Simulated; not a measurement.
In DFT-r²SCAN with PAW potentials, TaRh₃ in the Cu3Au type structure (Pm-3m) relaxes to a = 3.864 Å. Rh has 12 nearest neighbours from 2.73 Å (cuboctahedral). Against the elements it lies at -0.65 eV/atom, with no fitted shifts.

Electronic character: metallic (no gap).

Measured, for comparison: ΔH_f (eV/atom) -0.15 [room temperature; 298 K; as given in Amanda Wang, Ryan Kingsbury, Matthew McDermott et al., Scientific Reports (2021), doi:10.1038/s41598-021-94550-5] against -0.65. The calculation is for a static lattice.

The first step of the workflow began from a Materials Project structure, measured or hypothetical; the Crystallography Open Database files this formula in space group No. 221, but the cells were not matched. Its standing as an ambient phase is unchecked. The cell was relaxed with r²SCAN under the symmetry of its start; its stability against distortions is not shown here. The run is not spin-polarised. The references are the lowest solids computed at this level, not always the standard phases. Scalar-relativistic: spin–orbit coupling is off unless named, which matters more the heavier the elements.

Potentials: the later of the program's two PAW sets.
